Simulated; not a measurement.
# NaS+ (triplet): wave-function methods side by side at distance S1–Na2 = 3.428 Å, cc-pVDZ

How much of the correlation energy of NaS+ (triplet) does each wave-function method recover here?

Method: cc-pVDZ, core rule «outside noble gas», up to 10 orbitals frozen; program: unnamed code, Gaussian basis.

Plan: UHF; CCSD(T) on ROHF; CCSD(T) on UHF; BCCD(T) on ROHF; CISD; CCSDT(Q) on ROHF; CCSDT(Q) on UHF; CASSCF and MRCISD+Q, 4 electrons in 4 orbitals; CASSCF and NEVPT2, 4 electrons in 4 orbitals; Full CI.

61 further runs of the same task are left out: 46 for a known fault of the program, 12 that didn't finish, 3 set aside as unsound or not needed.

**1. The system**

The geometry derives from a PBE0/def2-TZVP stationary point (not a proven minimum). One bond is set to the value named and the two fragments are kept rigid.

2 atoms, charge 1, spin multiplicity 3.

Atoms are counted from 1 here; the program's logs count them from 0.

No contacts short enough for the rule that draws bonds.

In the tables R marks a restricted open-shell determinant and U an unrestricted one; 'pair' is the active space of 4 electrons in 4 orbitals; energies count from the table's Hartree-Fock row.

**2. UHF**

File in.yaml:

```yaml
crystal:
  periodic: [false, false, false]
  atoms:
    - {symbol: S, position_ang: [0.000000, 0.000000, 0.000000]}
    - {symbol: Na, position_ang: [0.000000, 0.000000, 3.428000]}
basis:
  gaussian: {orbitals: cc-pVDZ}
total_charge: 1
magnetization: {spin_polarized: true, initial_magnetization: 2}
hamiltonian: {xc: hf}
output: {orbitals: {seedname: orbitals}}
```

Launch:

```console
$ dft run in.yaml --threads 1 --pin off --events-out ev --progress --plain --max-ram 2393MiB
```

The log of the run:

```text
Functional definition: HF
  name "HF"
  cite "Fock, Z. Phys. 61, 126 (1930) doi:10.1007/BF01340294"
  parent pbe
  exchange = exact_x
  correlation = 0
359 factors; integrals over basis functions are off by at most 5.0e-4 eV
mean field evaluation 1: about -15215.5276 eV, gradient 9.3e0 eV
mean field evaluation 2: about -15215.5478 eV, gradient 9.1e0 eV
mean field evaluation 4: about -15216.1422 eV, gradient 5.8e-1 eV
mean field evaluation 8: about -15216.1478 eV, gradient 1.9e-3 eV
mean field evaluation 16: about -15215.9545 eV, gradient 1.2e0 eV
mean field evaluation 32: about -15215.7552 eV, gradient 1.1e-1 eV
mean field -15216.14782560 eV, -559.1831187154 hartree, gradient 1.1e-5 eV, S^2 2.009974; 3 other end points of the search recorded, 0 dependent functions left out
reference -15216.14782560 eV, -559.1831187154 hartree; 14, 12 occupied and 22, 24 virtual orbitals, 359 factors
Total energy: -15216.14782560 eV, -559.1831187154 hartree
```

Wall time 0.45 s (1 thread of Arm Neoverse V1, shared host).

From the report: ⟨S²⟩ of the determinant 2.010 (pure triplet: 2.00).

**3. CCSD(T) on ROHF**

File in.yaml:

```yaml
crystal:
  periodic: [false, false, false]
  atoms:
    - {symbol: S, position_ang: [0.000000, 0.000000, 0.000000]}
    - {symbol: Na, position_ang: [0.000000, 0.000000, 3.428000]}
basis:
  gaussian: {orbitals: cc-pVDZ}
total_charge: 1
magnetization: {spin_polarized: false, initial_magnetization: 2}
correlation: {method: ccsd_t, electrons: outside_noble_gas}
output: {forces: true}
```

The command is unchanged.

The log of the run:

```text
Functional definition: HF
  name "HF"
  cite "Fock, Z. Phys. 61, 126 (1930) doi:10.1007/BF01340294"
  parent pbe
  exchange = exact_x
  correlation = 0
359 factors; integrals over basis functions are off by at most 5.0e-4 eV
mean field evaluation 1: about -15215.6042 eV, gradient 1.0e1 eV
mean field evaluation 2: about -15215.6158 eV, gradient 1.0e1 eV
mean field evaluation 4: about -15216.0234 eV, gradient 5.5e-1 eV
mean field evaluation 8: about -15216.0258 eV, gradient 3.0e-4 eV
mean field evaluation 16: about -15215.5773 eV, gradient 3.5e0 eV
mean field evaluation 32: about -15216.0215 eV, gradient 1.8e-1 eV
mean field evaluation 64: about -15215.6412 eV, gradient 8.6e-1 eV
mean field evaluation 96: about -15215.6494 eV, gradient 1.6e-3 eV
mean field -15216.02578525 eV, -559.1786338152 hartree, gradient 2.6e-6 eV, S^2 2.000000; 7 other end points of the search recorded, 0 dependent functions left out
mean field evaluation 128: about -15216.1478 eV, gradient 4.8e-4 eV
mean field evaluation 160: about -15215.7557 eV, gradient 8.3e-4 eV
determinant -15216.02578525 eV, -559.1786338152 hartree, with singles and doubles -15218.96918023 eV, -559.2868015858 hartree
determinant -15215.64936186 eV, -559.1648005108 hartree, with singles and doubles -15218.57836926 eV, -559.2724395472 hartree
determinant -15216.02578525 eV, -559.1786338152 hartree, with singles and doubles -15218.97099064 eV, -559.2868681168 hartree
determinant -15215.64936186 eV, -559.1648005108 hartree, with singles and doubles -15218.57973494 eV, -559.2724897353 hartree
10 core orbitals not correlated: weight in the atoms' cores, before any rotation towards them, 1.000 or more for the frozen orbitals, at most 0.000 for the correlated occupied ones
reference -15216.02578525 eV, -559.1786338152 hartree; 4, 2 occupied and 22, 24 virtual orbitals, 359 factors
second order -2.36663474 eV of doubles, -0.08115051 eV of singles
cycle   1  -2.94520550 eV  change   -1.2e-7 eV  update   1.7e-6
cycle   2  -2.94520553 eV  change   -2.6e-8 eV  update   9.9e-7
cycle   3  -2.94520559 eV  change   -6.2e-8 eV  update   5.2e-7
cycle   4  -2.94520555 eV  change    4.5e-8 eV  update   1.9e-7
cycle   5  -2.94520559 eV  change   -4.0e-8 eV  update   8.1e-8
perturbative correction -0.04012952 eV, -0.0014747327 hartree
the calculation of the forces begins
Total energy: -15219.01112036 eV, -559.2883428569 hartree
Atom 0 at     0.000000     0.000000     0.000000 Å, force    -0.000000    -0.000000     0.267853 eV/Å
Atom 1 at     0.000000     0.000000     3.428000 Å, force     0.000000    -0.000000    -0.267853 eV/Å
Dipole moment:     0.000000     0.000000     1.742795 e Å
```

Wall time 1.9 s (1 thread of Arm Neoverse V1, shared host).

From the report: correlation -2.9853 eV; T1 0.017; largest double amplitude 0.05.

**4. CCSD(T) on UHF**

Changes to in.yaml since step 3:

```diff
@@ -8,3 +8,3 @@
 total_charge: 1
-magnetization: {spin_polarized: false, initial_magnetization: 2}
+magnetization: {spin_polarized: true, initial_magnetization: 2}
 correlation: {method: ccsd_t, electrons: outside_noble_gas}
```

The command is unchanged.

The log of the run:

```text
Functional definition: HF
  name "HF"
  cite "Fock, Z. Phys. 61, 126 (1930) doi:10.1007/BF01340294"
  parent pbe
  exchange = exact_x
  correlation = 0
359 factors; integrals over basis functions are off by at most 5.0e-4 eV
mean field evaluation 1: about -15215.5276 eV, gradient 9.3e0 eV
mean field evaluation 2: about -15215.5478 eV, gradient 9.1e0 eV
mean field evaluation 4: about -15216.1422 eV, gradient 5.8e-1 eV
mean field evaluation 8: about -15216.1478 eV, gradient 1.9e-3 eV
mean field evaluation 16: about -15216.1406 eV, gradient 1.2e-1 eV
mean field evaluation 32: about -15215.9361 eV, gradient 1.5e0 eV
mean field evaluation 64: about -15215.5218 eV, gradient 3.8e0 eV
mean field evaluation 96: about -15215.7557 eV, gradient 3.9e-4 eV
mean field -15216.14782560 eV, -559.1831187154 hartree, gradient 1.6e-6 eV, S^2 2.009974; 7 other end points of the search recorded, 0 dependent functions left out
determinant -15216.14782560 eV, -559.1831187154 hartree, with singles and doubles -15218.96904839 eV, -559.2867967404 hartree
determinant -15215.75569233 eV, -559.1687080834 hartree, with singles and doubles -15218.57934233 eV, -559.2724753072 hartree
determinant -15216.14782560 eV, -559.1831187154 hartree, with singles and doubles -15218.97431737 eV, -559.2869903720 hartree
determinant -15215.75569233 eV, -559.1687080834 hartree, with singles and doubles -15218.58255333 eV, -559.2725933093 hartree
10 core orbitals not correlated: weight in the atoms' cores, before any rotation towards them, 1.000 or more for the frozen orbitals, at most 0.000 for the correlated occupied ones
reference -15216.14782560 eV, -559.1831187154 hartree; 4, 2 occupied and 22, 24 virtual orbitals, 359 factors
second order -2.30807423 eV of doubles, -0.00000000 eV of singles
cycle   1  -2.82649213 eV  change   -3.6e-7 eV  update   2.6e-6
cycle   2  -2.82649225 eV  change   -1.2e-7 eV  update   1.4e-6
cycle   3  -2.82649229 eV  change   -4.5e-8 eV  update   6.4e-7
cycle   4  -2.82649231 eV  change   -1.4e-8 eV  update   1.5e-7
perturbative correction -0.03770070 eV, -0.0013854751 hartree
the calculation of the forces begins
mean field evaluation 128: about -15216.1478 eV, gradient 1.6e-6 eV
Total energy: -15219.01201861 eV, -559.2883758669 hartree
Atom 0 at     0.000000     0.000000     0.000000 Å, force    -0.000000     0.000000     0.267877 eV/Å
Atom 1 at     0.000000     0.000000     3.428000 Å, force    -0.000000    -0.000000    -0.267878 eV/Å
Dipole moment:     0.000000     0.000000     1.742785 e Å
```

Run time: 1.6 s. Hardware: 1 thread of Arm Neoverse V1, shared host.

From the report: ⟨S²⟩ of the determinant 2.010 (pure triplet: 2.00); correlation -2.8642 eV; T1 0.008; largest double amplitude 0.05.

**5. BCCD(T) on ROHF**

File in.yaml:

```yaml
crystal:
  periodic: [false, false, false]
  atoms:
    - {symbol: S, position_ang: [0.000000, 0.000000, 0.000000]}
    - {symbol: Na, position_ang: [0.000000, 0.000000, 3.428000]}
basis:
  gaussian: {orbitals: cc-pVDZ}
total_charge: 1
magnetization: {spin_polarized: false, initial_magnetization: 2}
correlation: {method: bccd_t, electrons: outside_noble_gas}
```

The command is unchanged.

The log of the run:

```text
Functional definition: HF
  name "HF"
  cite "Fock, Z. Phys. 61, 126 (1930) doi:10.1007/BF01340294"
  parent pbe
  exchange = exact_x
  correlation = 0
359 factors; integrals over basis functions are off by at most 5.0e-4 eV
mean field evaluation 1: about -15215.6042 eV, gradient 1.0e1 eV
mean field evaluation 2: about -15215.6158 eV, gradient 1.0e1 eV
mean field evaluation 4: about -15216.0234 eV, gradient 5.5e-1 eV
mean field evaluation 8: about -15216.0258 eV, gradient 3.0e-4 eV
mean field evaluation 16: about -15215.5773 eV, gradient 3.5e0 eV
mean field evaluation 32: about -15216.0215 eV, gradient 1.8e-1 eV
mean field evaluation 64: about -15215.6412 eV, gradient 8.6e-1 eV
mean field evaluation 96: about -15215.6494 eV, gradient 1.6e-3 eV
mean field -15216.02578525 eV, -559.1786338152 hartree, gradient 2.6e-6 eV, S^2 2.000000; 7 other end points of the search recorded, 0 dependent functions left out
mean field evaluation 128: about -15216.1478 eV, gradient 4.8e-4 eV
mean field evaluation 160: about -15215.7557 eV, gradient 8.3e-4 eV
determinant -15216.02578525 eV, -559.1786338152 hartree, with singles and doubles -15218.96918023 eV, -559.2868015858 hartree
determinant -15215.64936186 eV, -559.1648005108 hartree, with singles and doubles -15218.57836926 eV, -559.2724395472 hartree
determinant -15216.02578525 eV, -559.1786338152 hartree, with singles and doubles -15218.97099064 eV, -559.2868681168 hartree
determinant -15215.64936186 eV, -559.1648005108 hartree, with singles and doubles -15218.57973494 eV, -559.2724897353 hartree
10 core orbitals not correlated: weight in the atoms' cores, before any rotation towards them, 1.000 or more for the frozen orbitals, at most 0.000 for the correlated occupied ones
reference -15216.02578525 eV, -559.1786338152 hartree; 4, 2 occupied and 22, 24 virtual orbitals, 359 factors
second order -2.36663474 eV of doubles, -0.08115051 eV of singles
cycle   1  -2.94764973 eV  change   -2.4e-3 eV  update   1.0e-3
cycle   2  -2.94710410 eV  change    5.5e-4 eV  update   4.8e-4
cycle   3  -2.94703165 eV  change    7.2e-5 eV  update   1.7e-4
cycle   4  -2.94703815 eV  change   -6.5e-6 eV  update   6.5e-5
cycle   5  -2.94704145 eV  change   -3.3e-6 eV  update   2.1e-5
cycle   6  -2.94703995 eV  change    1.5e-6 eV  update   8.0e-6
cycle   7  -2.94703740 eV  change    2.5e-6 eV  update   3.5e-6
perturbative correction -0.03868591 eV, -0.0014216811 hartree
Total energy: -15219.01150857 eV, -559.2883571233 hartree
```

Wall time 1.4 s (1 thread of Arm Neoverse V1, shared host).

From the report: correlation -2.9857 eV; largest double amplitude 0.05.

**6. CISD**

Changes to in.yaml since step 5:

```diff
@@ -9,2 +9,2 @@
 magnetization: {spin_polarized: false, initial_magnetization: 2}
-correlation: {method: bccd_t, electrons: outside_noble_gas}
+correlation: {active_space: {ras: {orbitals: [2, 2, 22], electrons: 6, max_holes: 2, max_particles: 2}, fixed_orbitals: true}}
```

Same command.

The log of the run:

```text
Functional definition: HF
  name "HF"
  cite "Fock, Z. Phys. 61, 126 (1930) doi:10.1007/BF01340294"
  parent pbe
  exchange = exact_x
  correlation = 0
359 factors; integrals over basis functions are off by at most 5.0e-4 eV
mean field evaluation 1: about -15215.6042 eV, gradient 1.0e1 eV
mean field evaluation 2: about -15215.6158 eV, gradient 1.0e1 eV
mean field evaluation 4: about -15216.0234 eV, gradient 5.5e-1 eV
mean field evaluation 8: about -15216.0258 eV, gradient 3.0e-4 eV
mean field evaluation 16: about -15215.6494 eV, gradient 1.2e-6 eV
mean field evaluation 32: about -15215.9944 eV, gradient 5.5e-1 eV
mean field -15216.02578525 eV, -559.1786338152 hartree, gradient 2.6e-6 eV, S^2 2.000000; 7 other end points of the search recorded, 0 dependent functions left out
reference -15216.02578525 eV, -559.1786338152 hartree; 14, 12 occupied and 22, 24 virtual orbitals, 359 factors
state -15218.90253230 eV, -559.2843523195 hartree
Total energy: -15218.90253230 eV, -559.2843523195 hartree
```

It took 0.96 s on 1 thread of Arm Neoverse V1, shared host.

From the report: 5,020 determinants.

**7. CCSDT(Q) on ROHF**

Changes to in.yaml since step 6:

```diff
@@ -9,2 +9,2 @@
 magnetization: {spin_polarized: false, initial_magnetization: 2}
-correlation: {active_space: {ras: {orbitals: [2, 2, 22], electrons: 6, max_holes: 2, max_particles: 2}, fixed_orbitals: true}}
+correlation: {method: ccsdt_q, electrons: outside_noble_gas}
```

The command is unchanged.

The log of the run:

```text
Functional definition: HF
  name "HF"
  cite "Fock, Z. Phys. 61, 126 (1930) doi:10.1007/BF01340294"
  parent pbe
  exchange = exact_x
  correlation = 0
654 factors; integrals over basis functions are off by at most 9.6e-8 eV
mean field evaluation 1: about -15215.6045 eV, gradient 1.0e1 eV
mean field evaluation 2: about -15215.6153 eV, gradient 1.0e1 eV
mean field evaluation 4: about -15216.0234 eV, gradient 5.5e-1 eV
mean field evaluation 8: about -15216.0258 eV, gradient 2.8e-4 eV
mean field evaluation 16: about -15215.5773 eV, gradient 3.5e0 eV
mean field evaluation 32: about -15216.0216 eV, gradient 1.8e-1 eV
mean field evaluation 64: about -15215.6412 eV, gradient 8.6e-1 eV
mean field evaluation 96: about -15215.6494 eV, gradient 1.6e-3 eV
mean field -15216.02580059 eV, -559.1786343790 hartree, gradient 1.3e-6 eV, S^2 2.000000; 7 other end points of the search recorded, 0 dependent functions left out
mean field evaluation 128: about -15216.1478 eV, gradient 4.7e-4 eV
mean field evaluation 160: about -15215.7557 eV, gradient 8.1e-4 eV
determinant -15216.02580059 eV, -559.1786343790 hartree, with singles and doubles -15218.96920079 eV, -559.2868023410 hartree
determinant -15215.64937225 eV, -559.1648008925 hartree, with singles and doubles -15218.57838241 eV, -559.2724400307 hartree
determinant -15216.02580059 eV, -559.1786343790 hartree, with singles and doubles -15218.97101053 eV, -559.2868688478 hartree
determinant -15215.64937225 eV, -559.1648008925 hartree, with singles and doubles -15218.57974718 eV, -559.2724901850 hartree
10 core orbitals not correlated: weight in the atoms' cores, before any rotation towards them, 1.000 or more for the frozen orbitals, at most 0.000 for the correlated occupied ones
reference -15216.02580059 eV, -559.1786343790 hartree; 4, 2 occupied and 22, 24 virtual orbitals, 654 factors
second order -2.36663594 eV of doubles, -0.08115097 eV of singles
cycle   1  -2.83839074 eV  change   -3.9e-1 eV  update   4.2e-2
cycle   2  -2.98077865 eV  change   -1.4e-1 eV  update   1.6e-2
cycle   3  -2.99255178 eV  change   -1.2e-2 eV  update   5.8e-3
cycle   4  -2.99523091 eV  change   -2.7e-3 eV  update   3.1e-3
cycle   5  -2.99422500 eV  change    1.0e-3 eV  update   1.6e-3
cycle   6  -2.99413267 eV  change    9.2e-5 eV  update   9.6e-4
cycle   7  -2.99490602 eV  change   -7.7e-4 eV  update   5.2e-4
cycle   8  -2.99498854 eV  change   -8.3e-5 eV  update   2.2e-4
cycle   9  -2.99487869 eV  change    1.1e-4 eV  update   8.9e-5
cycle  10  -2.99487836 eV  change    3.4e-7 eV  update   3.9e-5
cycle  11  -2.99487961 eV  change   -1.3e-6 eV  update   2.6e-5
cycle  12  -2.99489201 eV  change   -1.2e-5 eV  update   1.7e-5
cycle  13  -2.99489150 eV  change    5.1e-7 eV  update   1.5e-5
cycle  14  -2.99489058 eV  change    9.2e-7 eV  update   1.3e-5
cycle  15  -2.99488996 eV  change    6.1e-7 eV  update   4.6e-6
cycle  16  -2.99488980 eV  change    1.7e-7 eV  update   1.1e-6
cycle  17  -2.99488980 eV  change   -3.6e-9 eV  update   2.2e-7
perturbative correction -0.00311040 eV, -0.0001143052 hartree
Total energy: -15219.02380079 eV, -559.2888088543 hartree
```

Wall time 4.2 s (1 thread of Arm Neoverse V1, shared host).

From the report: correlation -2.9980 eV; T1 0.017; largest double amplitude 0.05.

**8. CCSDT(Q) on UHF**

Changes to in.yaml since step 7:

```diff
@@ -8,3 +8,3 @@
 total_charge: 1
-magnetization: {spin_polarized: false, initial_magnetization: 2}
+magnetization: {spin_polarized: true, initial_magnetization: 2}
 correlation: {method: ccsdt_q, electrons: outside_noble_gas}
```

The command is unchanged.

The log of the run:

```text
Functional definition: HF
  name "HF"
  cite "Fock, Z. Phys. 61, 126 (1930) doi:10.1007/BF01340294"
  parent pbe
  exchange = exact_x
  correlation = 0
654 factors; integrals over basis functions are off by at most 9.6e-8 eV
mean field evaluation 1: about -15215.5284 eV, gradient 9.3e0 eV
mean field evaluation 2: about -15215.5471 eV, gradient 9.1e0 eV
mean field evaluation 4: about -15216.1423 eV, gradient 5.8e-1 eV
mean field evaluation 8: about -15216.1478 eV, gradient 1.6e-3 eV
mean field evaluation 16: about -15216.1409 eV, gradient 1.2e-1 eV
mean field evaluation 32: about -15215.9360 eV, gradient 1.5e0 eV
mean field evaluation 64: about -15215.5218 eV, gradient 3.8e0 eV
mean field evaluation 96: about -15215.7557 eV, gradient 3.7e-4 eV
mean field -15216.14784196 eV, -559.1831193167 hartree, gradient 2.8e-6 eV, S^2 2.009974; 7 other end points of the search recorded, 0 dependent functions left out
determinant -15216.14784196 eV, -559.1831193167 hartree, with singles and doubles -15218.96907001 eV, -559.2867975350 hartree
determinant -15215.75570323 eV, -559.1687084841 hartree, with singles and doubles -15218.57935535 eV, -559.2724757854 hartree
determinant -15216.14784196 eV, -559.1831193167 hartree, with singles and doubles -15218.97433694 eV, -559.2869910914 hartree
determinant -15215.75570323 eV, -559.1687084841 hartree, with singles and doubles -15218.58256549 eV, -559.2725937559 hartree
10 core orbitals not correlated: weight in the atoms' cores, before any rotation towards them, 1.000 or more for the frozen orbitals, at most 0.000 for the correlated occupied ones
reference -15216.14784196 eV, -559.1831193167 hartree; 4, 2 occupied and 22, 24 virtual orbitals, 654 factors
second order -2.30807559 eV of doubles, -0.00000000 eV of singles
cycle   1  -2.70364995 eV  change   -4.0e-1 eV  update   4.3e-2
cycle   2  -2.85798260 eV  change   -1.5e-1 eV  update   1.6e-2
cycle   3  -2.86978270 eV  change   -1.2e-2 eV  update   5.5e-3
cycle   4  -2.87286295 eV  change   -3.1e-3 eV  update   3.0e-3
cycle   5  -2.87267382 eV  change    1.9e-4 eV  update   1.8e-3
cycle   6  -2.87276849 eV  change   -9.5e-5 eV  update   1.0e-3
cycle   7  -2.87326705 eV  change   -5.0e-4 eV  update   4.9e-4
cycle   8  -2.87333492 eV  change   -6.8e-5 eV  update   2.1e-4
cycle   9  -2.87325703 eV  change    7.8e-5 eV  update   8.9e-5
cycle  10  -2.87325035 eV  change    6.7e-6 eV  update   4.1e-5
cycle  11  -2.87325188 eV  change   -1.5e-6 eV  update   2.8e-5
cycle  12  -2.87326303 eV  change   -1.1e-5 eV  update   1.7e-5
cycle  13  -2.87326359 eV  change   -5.6e-7 eV  update   1.5e-5
cycle  14  -2.87326313 eV  change    4.6e-7 eV  update   1.2e-5
cycle  15  -2.87326274 eV  change    3.9e-7 eV  update   4.8e-6
cycle  16  -2.87326266 eV  change    7.8e-8 eV  update   1.4e-6
cycle  17  -2.87326275 eV  change   -9.2e-8 eV  update   3.1e-7
perturbative correction -0.00296231 eV, -0.0001088630 hartree
Total energy: -15219.02406703 eV, -559.2888186382 hartree
```

It took 3.8 s on 1 thread of Arm Neoverse V1, shared host.

From the report: ⟨S²⟩ of the determinant 2.010 (pure triplet: 2.00); correlation -2.8762 eV; T1 0.009; largest double amplitude 0.05.

(Part 1 of 2 ends here.)
